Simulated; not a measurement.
# Computed properties of AlN

AlN:
```
CELL_PARAMETERS angstrom
      0.00000     2.18252     2.18252
      2.18252     0.00000     2.18252
      2.18252     2.18252     0.00000
ATOMIC_POSITIONS crystal
  Al 0.00000 0.00000 0.00000
  N  0.25000 0.25000 0.25000
```

Space group F-43m (No. 216), zinc blende; conventional cell a = 4.365 Å, b = 4.365 Å, c = 4.365 Å, α = 90.00°, β = 90.00°, γ = 90.00°.

Method: HSE06 (plane waves, PAW). The cell and atoms are relaxed at this level. Other levels are named where they apply.

Cell and energy:

| Property | Value |
|---|---|
| Volume per atom | 10.40 Å³ |
| Density | 3.27 g/cm³ |

Electronic structure:

| Property | Value |
|---|---|
| Band gap | 4.56 eV (indirect) |
| Valence-band maximum | at Γ |
| Conduction-band minimum | at X (3 equivalent valleys) |
| Smallest direct gap on the standard path | 5.58 eV |

Mechanics:

| Property | Result |
|---|---|
| Bulk modulus (Birch–Murnaghan fit) | 212 GPa |
| Pressure derivative B′ | 3.8 |

Charges:

| Property | Value |
|---|---|
| Bader charges | Al +2.47, N -2.47 e |

Measured values beside these (the calculation is for a static lattice, so differences also hold thermal and zero-point effects unless the basis says static lattice):

| quantity | measured | HSE06 | basis and source |
|---|---|---|---|
| gap (eV) | 5.34 | 4.56 | temperature not stated; as given in Daiki Deguchi, Kazunori Sato, Hiori Kino et al., Japanese Journal of Applied Physics (2016), arXiv:1512.06930 |

The HSE06 relaxation kept the symmetry of its start. The hybrid was solved on a coarse mesh, the path and, where they were found, the r²SCAN edge points; its band edges are the extreme levels among these.

Potentials: the earlier of the program's two PAW sets. The files were generated under PBE; for other functionals the program regenerates the frozen cores, and for LDA and PBEsol the local potential too.
